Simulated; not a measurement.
# quartet CH: levels of theory compared

We compute a comparison of 6 runs (U-r2SCAN0/3-21G, UB2PLYP/3-21G, USVWN5/3-21G, UBHLYP/6-311G**, UCAM-B3LYP/6-311G**, RPA@PBE/6-311G**) of quartet CH. 

The calculation is run with an electronic-structure code.

55 further runs of the same task are left out: 2 that didn't finish, 53 set aside as unsound or not needed.

**What is known from experiment.**

**Q: What was measured, and how?**

A: Both sources treat gas-phase CH. One fits rovibronic lines from laboratory and stellar spectra together [1]. The other records the C²Σ⁺–X²Π bands by pulsed cavity ring-down spectroscopy in a supersonic acetylene/argon slit-jet plasma, and fits them jointly with earlier lines [2]. Uncertainties on the fitted constants are one standard deviation. Values are for ¹²CH unless ¹³CH is named.

**Q: How long is the bond?**

A: In the X²Π ground state the equilibrium length is 1.1198 Å [1]. It is 1.1037 Å in A²Δ and 1.1637 Å in B²Σ⁻ [1]; the last appears to rest on two fitted levels, v = 0 and 1.

For C²Σ⁺ the sources disagree: 1.12777 Å [1] against 1.115798 ± 0.000017 Å [2]. The second is consistent with the equilibrium rotational constant of 14.5634 ± 0.0004 cm⁻¹ [2]. The first is the length that follows from the v = 0 constant, so it appears to be an r₀ value listed as r_e, and the shorter length is the one to compare with a computed minimum.

**Q: What are the rotational constants of the individual levels?**

A: For v = 0 they are 14.19225 ± 0.00006 cm⁻¹ in X²Π, 14.57906 ± 0.00006 cm⁻¹ in A²Δ and 12.6403 ± 0.0002 cm⁻¹ in B²Σ⁻ [1]. Ground-state ¹³CH has 14.1084 ± 0.0001 cm⁻¹ [1].

For C²Σ⁺, v = 0, the two fits give 14.25572 ± 0.00009 cm⁻¹ [1] and 14.25556 ± 0.00004 cm⁻¹ [2], the latter from a larger set of lines. The constant falls to 13.5144 ± 0.0003 cm⁻¹ in v = 1 and 12.6058 ± 0.0004 cm⁻¹ in v = 2 [2].

**Q: What are the vibrational frequencies?**

A: The ground-state fundamental lies at 2732.979 ± 0.001 cm⁻¹, and at 2725.167 ± 0.002 cm⁻¹ in ¹³CH [1]. The harmonic frequency of the ground state is 2860.92 cm⁻¹ [1]. Anharmonicity thus lowers the fundamental by 128 cm⁻¹, and a harmonic calculation is to be set against the higher figure.

The harmonic frequency is 2923.38 cm⁻¹ in A²Δ [1]. In C²Σ⁺ it is 2853.17 cm⁻¹ [1] or 2853.42 ± 0.03 cm⁻¹ [2].

**Q: What are the electronic and dissociation energies?**

A: Measured between potential minima, A²Δ lies 23148.74 cm⁻¹ above the ground state [1]. C²Σ⁺ lies 31809.64 cm⁻¹ [1] or 31809.54 ± 0.01 cm⁻¹ [2] above it. The C–X origin between the v = 0 levels is at 31791.6484 ± 0.0006 cm⁻¹ [2].

The spin-orbit constant for v = 0 is 28.143 ± 0.008 cm⁻¹ in ground-state ¹³CH and −1.102 ± 0.001 cm⁻¹ in A²Δ of ¹²CH [1].

The ground-state well depth D_e is 29374 ± 10 cm⁻¹, quoted from earlier work [1]. The dissociation energy from the lowest level, D₀, is given as 27960 ± 10 cm⁻¹ [1]. The two differ by the zero-point energy and do not appear to be independent determinations.

Sources

[1] "CH in stellar atmospheres: an extensive linelist" (2014, arXiv:1410.4005)
[2] "Cavity Ring-down UV spectroscopy of the C$^2\Sigma^+$-X$^2\Pi$ electronic transition of CH" (2019, arXiv:1905.00251)

The runs below aren't set against these values.

## Step 1: The system as given

CH has 2 atoms, charge 0, and is taken as a quartet. As SMILES of the parent species, `[CH]`. The coordinates come from a PBE0-D4/def2-TZVP relaxation. That shape belongs to the parent species and isn't relaxed for this state.

Bond lengths: C1–H2 1.122 Å.

## Step 2: A single-point energy at U-r2SCAN0/3-21G (run 1)

in.yaml

```yaml
crystal:
  periodic: [false, false, false]
  atoms:
    - {symbol: C, position_ang: [0.000000, 0.000000, -0.004060]}
    - {symbol: H, position_ang: [-0.000000, -0.000000, 1.118400]}
basis:
  gaussian:
    orbitals: 3-21G.json
accuracy: high
hamiltonian:
  xc: {name: r2SCAN0}
magnetization:
  spin_polarized: true
  initial_magnetization: 3
```

The basis set 3-21G is read from a file made from the Basis Set Exchange's data (not shown).

Started as:

```bash
$ dft run in.yaml --threads 1 --pin off --max-ram 3480MiB --events-out events.jsonl --progress --plain --runs-dir runs
```

Standard output:

```text
Warning: RAYON_NUM_THREADS=1 ignored (pool sized by the plan → 1); use --threads N
Functional definition: r2SCAN0
  name "r2SCAN0"
  parameter a = 0.25
  parameter k0 = 0.174
  parameter k1 = 0.065
  parameter a1 = 4.9479
  exchange = (1 - a)*r2scan_x(k0 = k0, k1 = k1, a1 = a1) + a*exact_x
  correlation = r2scan_c
210 factors; integrals over basis functions are off by at most 3.2e-9 eV
mean field evaluation 1: about -1039.8002 eV, gradient 6.7e0 eV
mean field evaluation 2: about -1040.1530 eV, gradient 3.5e0 eV
mean field evaluation 4: about -1040.2405 eV, gradient 1.6e-1 eV
mean field evaluation 8: about -1040.2376 eV, gradient 7.3e-3 eV
mean field evaluation 16: about -1040.2376 eV, gradient 7.9e-8 eV
mean field -1040.23760656 eV, -38.2280269425 hartree, gradient 7.9e-8 eV, S^2 3.751841; 0 other end points of the search recorded, 0 dependent functions left out
reference -1040.23760691 eV, -38.2280269556 hartree; 5, 2 occupied and 6, 9 virtual orbitals, 210 factors
Total energy: -1040.23760691 eV, -38.2280269556 hartree
```

Run time: 1.1 s. Hardware: 1 thread of Arm Neoverse V1, shared host; peak memory 0.11 GiB.

## Step 3: The energy at UB2PLYP/3-21G (run 2)

molecule.yaml

```yaml
crystal:
  periodic: [false, false, false]
  atoms:
    - {symbol: C, position_ang: [0.000000, 0.000000, -0.004060]}
    - {symbol: H, position_ang: [-0.000000, -0.000000, 1.118400]}
basis:
  gaussian:
    orbitals: 3-21G.json
hamiltonian:
  xc: {name: B2PLYP}
accuracy: high
magnetization:
  spin_polarized: true
  initial_magnetization: 3
correlation:
  frozen_orbitals: {C: 1, H: 0}
```

The basis set 3-21G is read from a file made from the Basis Set Exchange's data (not shown).

Started as:

```bash
$ dft run molecule.yaml --threads 1 --pin off --max-ram 3480MiB --events-out events.jsonl --progress --plain --runs-dir runs
```

Standard output (excerpt; [...] marks lines left out):

```text
Warning: RAYON_NUM_THREADS=1 ignored (pool sized by the plan → 1); use --threads N
Functional definition: B2PLYP
  name "B2PLYP"
[...]
210 factors; integrals over basis functions are off by at most 3.2e-9 eV
[...]
mean field -1038.86650892 eV, -38.1776400338 hartree, gradient 4.1e-9 eV, S^2 3.751185; 0 other end points of the search recorded, 0 dependent functions left out
1 core orbitals not correlated: weight in the atoms' cores, before any rotation towards them, 1.000 or more for the frozen orbitals, at most 0.000 for the correlated occupied ones
reference -1038.86652166 eV, -38.1776405018 hartree; 4, 1 occupied and 6, 9 virtual orbitals, 210 factors
second order -1.09227740 eV of doubles, -0.00000000 eV of singles
Total energy: -1039.16143655 eV, -38.1884784244 hartree
```

It took 0.44 s on 1 thread of Arm Neoverse V1, shared host.

Runs 3 to 5 aren't shown in full; the table further down has their settings and results.

## Step 4: A single-point energy at RPA@PBE/6-311G(d,p) (run 6)

in.yaml

```yaml
crystal:
  periodic: [false, false, false]
  atoms:
    - {symbol: C, position_ang: [0.000000, 0.000000, -0.004060]}
    - {symbol: H, position_ang: [-0.000000, -0.000000, 1.118400]}
basis:
  gaussian: {orbitals: 6-311G_st__st_.json}
magnetization: {spin_polarized: true, initial_magnetization: 3}
hamiltonian: {xc: {name: PBE}}
correlation: {method: rpa, frozen_orbitals: {C: 1, H: 0}}
accuracy: high
```

The basis set 6-311G** is read from a file made from the Basis Set Exchange's data (not shown).

Started as:

```bash
$ dft run in.yaml --threads 1 --pin off --max-ram 3480MiB --events-out events.jsonl --progress --plain --runs-dir runs
```

Standard output:

```text
Warning: RAYON_NUM_THREADS=1 ignored (pool sized by the plan → 1); use --threads N
Functional definition: PBE
  name "PBE"
  parameter kappa = 0.804
  parameter beta = 0.06672455060314922
  exchange = pbe_x(kappa = kappa, mu = beta*pi^2/3)
  correlation = pbe_c(beta = beta)
362 factors; integrals over basis functions are off by at most 1.1e-8 eV
mean field evaluation 1: about -1044.0866 eV, gradient 1.2e1 eV
mean field evaluation 2: about -1044.0854 eV, gradient 1.2e1 eV
mean field evaluation 4: about -1044.9773 eV, gradient 9.9e-1 eV
mean field evaluation 8: about -1044.9858 eV, gradient 3.4e-3 eV
mean field evaluation 16: about -1044.9858 eV, gradient 2.0e-8 eV
mean field -1044.98579786 eV, -38.4025197545 hartree, gradient 2.0e-8 eV, S^2 3.751338; 0 other end points of the search recorded, 0 dependent functions left out
1 core orbitals not correlated: weight in the atoms' cores, before any rotation towards them, 1.000 or more for the frozen orbitals, at most 0.000 for the correlated occupied ones
reference -1041.63377880 eV, -38.2793353262 hartree; 4, 1 occupied and 19, 22 virtual orbitals, 362 factors
Total energy: -1045.61763063 eV, -38.4257391804 hartree
```

Run time: 0.62 s. Hardware: 1 thread of Arm Neoverse V1, shared host; peak memory 0.091 GiB.

## Step 5: All runs side by side

```csv
run,level,frozen core orbitals,energy (Eh),⟨S²⟩,wall time
1,U-r2SCAN0/3-21G,–,-38.228027,3.752,1.1 s
2,UB2PLYP/3-21G,1,-38.188478,3.751,0.44 s
3,USVWN5/3-21G,–,-37.847798,3.752,0.26 s
4,UBHLYP/6-311G**,–,-38.440752,3.752,0.56 s
5,UCAM-B3LYP/6-311G**,–,-38.434072,3.751,0.74 s
6,RPA@PBE/6-311G**,1,-38.425739,3.751,0.62 s
```

## Step 6: Results

```
                                quantity         value
                     run 6: total energy  -38.42574 Eh
 run 6: RPA correlation energy (valence)    -146.4 mEh
run 6: ⟨S²⟩ of the reference determinant         3.751
```

In words: Totals of different functionals can't be ranked against each other. All runs together took 3.7 s, the longest 1.1 s.
